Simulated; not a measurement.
# CH3+ (singlet): one geometry, many settings at distance C1–H4 = 1.227 Å

What do other methods and options give for CH3+ (singlet) at this geometry, and how long do they take?

Computed with an electronic-structure code, Gaussian basis. Level: the settings change from run to run.

13 further runs of the same task are left out: 6 that didn't finish, 7 set aside as unsound or not needed.

## (1) The geometry

The geometry derives from a PBE0/def2-TZVP stationary point (not a proven minimum). One bond is set to the value named and the two fragments are kept rigid.

4 atoms, charge 1, spin multiplicity 1.

Atoms are counted from 1 here; the program's logs count them from 0.

Bond lengths: C1–H2 1.093 Å, C1–H3 1.093 Å, C1–H4 1.227 Å. Angles: H2–C1–H3 120.0°, H2–C1–H4 120.0°, H3–C1–H4 120.0°.

## (2) BCCD(T) on RHF/def2-TZVP

in.yaml reads:

```yaml
crystal:
  periodic: [false, false, false]
  atoms:
    - {symbol: C, position_ang: [0.004385, 0.007822, -0.000025]}
    - {symbol: H, position_ang: [1.097537, 0.021720, -0.000258]}
    - {symbol: H, position_ang: [-0.554228, 0.947566, -0.002827]}
    - {symbol: H, position_ang: [-0.595557, -1.062499, 0.003382]}
basis:
  gaussian: {orbitals: def2-TZVP}
total_charge: 1
magnetization: {spin_polarized: false}
correlation: {method: bccd_t, electrons: outside_noble_gas}
output: {forces: true}
```

Launch:

```
> dft run in.yaml --threads 1 --pin off --events-out ev --progress --plain --max-ram 2393MiB
```

The log of the run (excerpt; [...] marks lines left out):

```text
Functional definition: HF
  name "HF"
  cite "Fock, Z. Phys. 61, 126 (1930) doi:10.1007/BF01340294"
  parent pbe
[...]
349 factors; integrals over basis functions are off by at most 1.3e-3 eV
[...]
mean field -1067.66213632 eV, -39.2358598224 hartree, gradient 4.5e-7 eV, S^2 0.000000; 0 other end points of the search recorded, 0 dependent functions left out
1 core orbitals not correlated: weight in the atoms' cores, before any rotation towards them, 1.000 or more for the frozen orbitals, at most 0.000 for the correlated occupied ones
reference -1067.66213632 eV, -39.2358598224 hartree; 3, 3 occupied and 45, 45 virtual orbitals, 349 factors
second order -3.44151976 eV of doubles, -0.00000000 eV of singles
cycle   1  -3.91483986 eV  change   -4.7e-1 eV  update   4.1e-2
[...]
cycle   8  -4.07708960 eV  change    4.4e-7 eV  update   1.2e-6
perturbative correction -0.08408008 eV, -0.0030898858 hartree
[...]
Total energy: -1071.82330600 eV, -39.3887799874 hartree
Atom 0 at     0.004385     0.007822    -0.000025 Å, force    -1.513366    -2.699911     0.008594 eV/Å
Atom 1 at     1.097537     0.021720    -0.000258 Å, force    -0.003989    -0.058465     0.000181 eV/Å
Atom 2 at    -0.554228     0.947566    -0.002827 Å, force    -0.047791    -0.033913     0.000113 eV/Å
Atom 3 at    -0.595557    -1.062499     0.003382 Å, force     1.565146     2.792288    -0.008888 eV/Å
Dipole moment:    -0.010807    -0.019281     0.000061 e Å
```

Wall time 0.93 s (1 thread of Intel Xeon Platinum 8488C, shared host).

From the report: correlation -4.1612 eV; largest double amplitude 0.06.

## (3) MP2 on UHF/cc-pVDZ

in.yaml, as its differences from that of step 2:

```diff
@@ -8,6 +8,7 @@
 basis:
-  gaussian: {orbitals: def2-TZVP}
+  gaussian: {orbitals: cc-pVDZ}
 total_charge: 1
-magnetization: {spin_polarized: false}
-correlation: {method: bccd_t, electrons: outside_noble_gas}
+magnetization: {spin_polarized: true, initial_magnetization: 0}
+hamiltonian: {pseudopotentials: {relativity: scalar}}
+correlation: {method: mp2, electrons: outside_noble_gas}
 output: {forces: true}
```

Same command.

The log of the run (excerpt; [...] marks lines left out):

```text
Functional definition: HF
  name "HF"
  cite "Fock, Z. Phys. 61, 126 (1930) doi:10.1007/BF01340294"
  parent pbe
[...]
260 factors; integrals over basis functions are off by at most 1.6e-3 eV
[...]
mean field -1067.75573818 eV, -39.2392996272 hartree, gradient 6.4e-7 eV, S^2 0.000000; 0 other end points of the search recorded, 0 dependent functions left out
1 core orbitals not correlated: weight in the atoms' cores, before any rotation towards them, 1.000 or more for the frozen orbitals, at most 0.000 for the correlated occupied ones
reference -1067.75573818 eV, -39.2392996272 hartree; 3, 3 occupied and 25, 25 virtual orbitals, 260 factors
second order -2.93996775 eV of doubles, -0.00000000 eV of singles
[...]
Total energy: -1070.69570593 eV, -39.3473414493 hartree
Relativity: scalar
Atom 0 at     0.004385     0.007822    -0.000025 Å, force    -1.699980    -3.032838     0.009653 eV/Å
Atom 1 at     1.097537     0.021720    -0.000258 Å, force     0.300662    -0.045449     0.000088 eV/Å
Atom 2 at    -0.554228     0.947566    -0.002827 Å, force    -0.195672     0.232756    -0.000684 eV/Å
Atom 3 at    -0.595557    -1.062499     0.003382 Å, force     1.594990     2.845531    -0.009057 eV/Å
Dipole moment:    -0.012581    -0.022445     0.000071 e Å
```

Run time: 0.15 s. Hardware: 1 thread of Intel Xeon Platinum 8488C, shared host.

From the report: ⟨S²⟩ of the determinant 0.000 (pure singlet: 0.00).

## (4) NEVPT2(4,7)/cc-pVDZ

in.yaml, as its differences from that of step 3:

```diff
@@ -10,5 +10,4 @@
 total_charge: 1
-magnetization: {spin_polarized: true, initial_magnetization: 0}
-hamiltonian: {pseudopotentials: {relativity: scalar}}
-correlation: {method: mp2, electrons: outside_noble_gas}
+correlation: {method: sc_nevpt2, electrons: all, active_space: {window: {electrons: 4, orbitals: 7}, states: [{multiplicity: 1, weights: [0.5, 1]}]}}
+scf: {lower_state_search: off}
 output: {forces: true}
```

Launched as before.

The log of the run (excerpt; [...] marks lines left out):

```text
Functional definition: HF
  name "HF"
  cite "Fock, Z. Phys. 61, 126 (1930) doi:10.1007/BF01340294"
  parent pbe
[...]
510 factors; integrals over basis functions are off by at most 1.6e-7 eV
[...]
mean field -1067.37229188 eV, -39.2252082355 hartree, gradient 9.1e-7 eV, S^2 0.000000; 0 other end points of the search recorded, 0 dependent functions left out
reference -1067.37229188 eV, -39.2252082355 hartree; 4, 4 occupied and 25, 25 virtual orbitals, 510 factors
state -1068.55597659 eV, -39.2687078463 hartree
state -1063.25664042 eV, -39.0739608343 hartree
state -1068.55597659 eV, -39.2687078463 hartree; corrected -1070.56179645 eV, -39.3424203668 hartree
state -1063.25664042 eV, -39.0739608343 hartree; corrected -1065.06643138 eV, -39.1404694254 hartree
[...]
WARN: the results are in doubt because the forces break the atoms' symmetry
Total energy: -1066.89821974 eV, -39.2077864058 hartree
Atom 0 at     0.004385     0.007822    -0.000025 Å, force     2.334862     0.491507    -0.001923 eV/Å
Atom 1 at     1.097537     0.021720    -0.000258 Å, force     0.285504    -1.069245     0.003249 eV/Å
Atom 2 at    -0.554228     0.947566    -0.002827 Å, force    -2.141182     0.487359    -0.001131 eV/Å
Atom 3 at    -0.595557    -1.062499     0.003382 Å, force    -0.479184     0.090379    -0.000195 eV/Å
Dipole moment:    -0.101851    -0.118250     0.000383 e Å
In doubt: the forces break the atoms' symmetry
Checks for a lower state left out: stability, starts, cluster_reference, orbital_swaps, neighbouring_geometries, increment
```

Wall time 1.4 s (1 thread of Intel Xeon Platinum 8488C, shared host).

From the report: 221 determinants; active occupations (of the averaged states) 1.97, 1.32, 0.67, 0.03, 0.01, 0.00, 0.00. The program marks this result as in doubt; its last lines say why.

## (5) CCSD on RHF/cc-pVDZ

in.yaml, as its differences from that of step 4:

```diff
@@ -10,4 +10,3 @@
 total_charge: 1
-correlation: {method: sc_nevpt2, electrons: all, active_space: {window: {electrons: 4, orbitals: 7}, states: [{multiplicity: 1, weights: [0.5, 1]}]}}
-scf: {lower_state_search: off}
-output: {forces: true}
+magnetization: {spin_polarized: false}
+correlation: {method: ccsd, electrons: all}
```

Launched as before.

The log of the run (excerpt; [...] marks lines left out):

```text
Functional definition: HF
  name "HF"
  cite "Fock, Z. Phys. 61, 126 (1930) doi:10.1007/BF01340294"
  parent pbe
[...]
260 factors; integrals over basis functions are off by at most 1.6e-3 eV
[...]
mean field -1067.37229197 eV, -39.2252082389 hartree, gradient 9.1e-7 eV, S^2 0.000000; 0 other end points of the search recorded, 0 dependent functions left out
reference -1067.37229197 eV, -39.2252082389 hartree; 4, 4 occupied and 25, 25 virtual orbitals, 260 factors
second order -2.99866986 eV of doubles, -0.00000000 eV of singles
cycle   1  -3.49067883 eV  change   -4.9e-1 eV  update   4.1e-2
[...]
cycle   7  -3.65882888 eV  change   -7.7e-6 eV  update   8.8e-6
Total energy: -1071.03112084 eV, -39.3596677201 hartree
```

Wall time 0.15 s (1 thread of Intel Xeon Platinum 8488C, shared host).

From the report: correlation -3.6588 eV; T1 0.004; largest double amplitude 0.06.

## (6) CCSDT on RHF/cc-pVDZ

in.yaml, as its differences from that of step 5:

```diff
@@ -11,2 +11,3 @@
 magnetization: {spin_polarized: false}
-correlation: {method: ccsd, electrons: all}
+correlation: {method: ccsdt, electrons: all, diis_vectors: 12}
+accuracy: high
```

Launched as before.

The log of the run (excerpt; [...] marks lines left out):

```text
Functional definition: HF
  name "HF"
  cite "Fock, Z. Phys. 61, 126 (1930) doi:10.1007/BF01340294"
  parent pbe
[...]
605 factors; integrals over basis functions are off by at most 3.1e-9 eV
[...]
mean field -1067.37229190 eV, -39.2252082362 hartree, gradient 1.3e-8 eV, S^2 0.000000; 0 other end points of the search recorded, 0 dependent functions left out
reference -1067.37229190 eV, -39.2252082362 hartree; 4, 4 occupied and 25, 25 virtual orbitals, 605 factors
second order -2.99868658 eV of doubles, -0.00000000 eV of singles
cycle   1  -3.49066879 eV  change   -4.9e-1 eV  update   4.4e-2
[...]
cycle  19  -3.72458517 eV  change   1.7e-10 eV  update  2.9e-10
Total energy: -1071.09687707 eV, -39.3620842166 hartree
```

It took 0.91 s on 1 thread of Intel Xeon Platinum 8488C, shared host.

From the report: correlation -3.7246 eV; T1 0.004; largest double amplitude 0.06.

## (7) CCSDT(Q)/def2-SVP

in.yaml, as its differences from that of step 6:

```diff
@@ -8,6 +8,7 @@
 basis:
-  gaussian: {orbitals: cc-pVDZ}
+  gaussian: {orbitals: def2-SVP}
 total_charge: 1
 magnetization: {spin_polarized: false}
-correlation: {method: ccsdt, electrons: all, diis_vectors: 12}
-accuracy: high
+hamiltonian: {xc: {name: r2SCAN}, pseudopotentials: {relativity: none}}
+correlation: {method: ccsdt_q, electrons: valence}
+output: {forces: true}
```

Same command.

The log of the run (excerpt; [...] marks lines left out):

```text
Functional definition: r2SCAN
  name "r2SCAN"
  cite "Furness, Kaplan, Ning, Perdew & Sun, J. Phys. Chem. Lett. 11, 8208 (2020) doi:10.1021/acs.jpclett.0c02405"
  cite "Furness, Kaplan, Ning, Perdew & Sun, J. Phys. Chem. Lett. 11, 9248 (2020) doi:10.1021/acs.jpclett.0c03077"
  parent r2scan
[...]
520 factors; integrals over basis functions are off by at most 2.1e-7 eV
[...]
mean field -1072.18727116 eV, -39.4021554604 hartree, gradient 2.5e-6 eV, S^2 0.000000; 0 other end points of the search recorded, 0 dependent functions left out
1 core orbitals not correlated: weight in the atoms' cores, before any rotation towards them, 1.000 or more for the frozen orbitals, at most 0.000 for the correlated occupied ones
reference -1066.36406825 eV, -39.1881567005 hartree; 3, 3 occupied and 25, 25 virtual orbitals, 520 factors
second order -3.00741313 eV of doubles, -0.06557158 eV of singles
cycle   1  -3.52376961 eV  change   -4.5e-1 eV  update   4.2e-2
[...]
cycle  12  -3.74189678 eV  change    1.3e-7 eV  update   1.5e-7
perturbative correction -0.00166049 eV, -0.0000610220 hartree
[...]
Total energy: -1070.10762552 eV, -39.3257298927 hartree
Atom 0 at     0.004385     0.007822    -0.000025 Å, force    -1.672875    -2.984482     0.009500 eV/Å
Atom 1 at     1.097537     0.021720    -0.000258 Å, force     0.325974    -0.042530     0.000074 eV/Å
Atom 2 at    -0.554228     0.947566    -0.002827 Å, force    -0.206391     0.255871    -0.000754 eV/Å
Atom 3 at    -0.595557    -1.062499     0.003382 Å, force     1.553292     2.771140    -0.008820 eV/Å
Dipole moment:    -0.011632    -0.020753     0.000066 e Å
```

Run time: 4.3 s. Hardware: 1 thread of Intel Xeon Platinum 8488C, shared host.

From the report: correlation -3.7436 eV; T1 0.008; largest double amplitude 0.06. The orbitals are Kohn-Sham ones, so correlation energy and T1 don't compare with those on Hartree-Fock orbitals.

## (8) The runs in one table

 † marks a result that the program doubts.

```tsv
level	correlated	functions	energy (eV)	time
BCCD(T) on RHF/def2-TZVP	outside noble gas	49	-1071.8233	0.93 s
MP2 on UHF/cc-pVDZ (relativity set)	outside noble gas	29	-1070.6957	0.15 s
NEVPT2(4,7)/cc-pVDZ (mean of several states) †	all	29	-1066.8982	1.4 s
CCSD on RHF/cc-pVDZ	all	29	-1071.0311	0.15 s
CCSDT on RHF/cc-pVDZ	all	29	-1071.0969	0.91 s
CCSDT(Q)/def2-SVP (on r2SCAN orbitals)	valence	29	-1070.1076	4.3 s
```

## (9) Outcome

| quantity | value |
| --- | --- |
| runs | 6 |
| quickest | MP2 on UHF/cc-pVDZ (relativity set), 0.15 s |
| slowest | CCSDT(Q)/def2-SVP (on r2SCAN orbitals), 4.3 s |

Total energies in different bases, with other cores or another treatment of relativity can't be set against each other. CCSDT(Q)/def2-SVP (on r2SCAN orbitals) took 29 times as long as MP2 on UHF/cc-pVDZ (relativity set); the jobs differ in more than the method.
